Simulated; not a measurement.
fcc Ca: properties by level of theory

Reference values: lattice constant a 5.553 Å (measured, low-temperature or extrapolated to 0 K; zero-point anharmonic expansion removed; as tabulated in Csonka et al. (2009), arXiv:0903.4037); bulk modulus 18.6 GPa (measured, corrected for temperature and zero-point phonon effects, sources range from 15.9 to 18.7; as tabulated in Levämäki et al. (2014), arXiv:1402.3671); cohesive energy 1.86 eV/atom (measured, finite-temperature (and zero-point) corrections as in the cited sets; as tabulated in Jana et al. (2018), arXiv:1807.00350).

```
level (code)     lattice parameter a (Å)  bulk modulus B0 (GPa)  cohesive energy (eV/atom)  band gap (eV)
---------------  -----------------------  ---------------------  -------------------------  -------------
rVV10                         …                   18.4                          …           0.00
r²SCAN                    5.568                      …                       2.08           0.00
HSE06                     5.591                   17.3                          …           0.00
```

Q: Fill in the missing entries.

A: 
- rVV10, lattice parameter a (Å): 5.458
- rVV10, cohesive energy (eV/atom): 1.99
- r²SCAN, bulk modulus B0 (GPa): 17.9
- HSE06, cohesive energy (eV/atom): 1.81

Differences from the reference values (errors of the level alone only where the reference is corrected to a static lattice):

| level | lattice constant a (%) | cohesive energy (eV/atom) |
|---|---|---|
| rVV10 | -1.71 | +0.13 |
| r²SCAN | +0.27 | +0.22 |
| HSE06 | +0.68 | -0.05 |

Nearest: lattice constant a, r²SCAN; cohesive energy, HSE06.

Computed values are for a static lattice. A gap of zero means that the bands touch or overlap; how far they overlap is not shown.  Band gaps are at the measured cell, rVV10's at the level's own equilibrium cell; the other properties are at each level's own equilibrium cell. Cutoffs and k meshes differ between the levels. The program's density-functional and Hartree–Fock values are scalar-relativistic unless marked +SOC, with PAW data made under PBE.

The program's density-functional and Hartree–Fock values are scalar-relativistic unless marked +SOC, with PAW data made under PBE.

Differences are worked out from the printed values.
